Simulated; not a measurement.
According to r²SCAN in a plane-wave PAW code, Mg in the hcp (Mg type) structure (P6_3/mmc) relaxes to a = 3.194 Å, c = 5.105 Å. Mg has 12 nearest neighbours from 3.15 Å (anticuboctahedral).

Electronic character: metallic (no gap).

Measured, for comparison: V (Å³/atom) 22.65 [static lattice; 0 K; as given in K. Lejaeghere, V. Van Speybroeck, G. Van Oost et al., Critical reviews in solid state and materials sciences (2013), arXiv:1204.2733] against 22.55. The calculation is for a static lattice.

The r²SCAN relaxation kept the symmetry of its start. Axis ratios of metals converge slowly with the k-mesh, so a and c are less sure than the volume.

Potentials: the later of the program's two PAW sets.
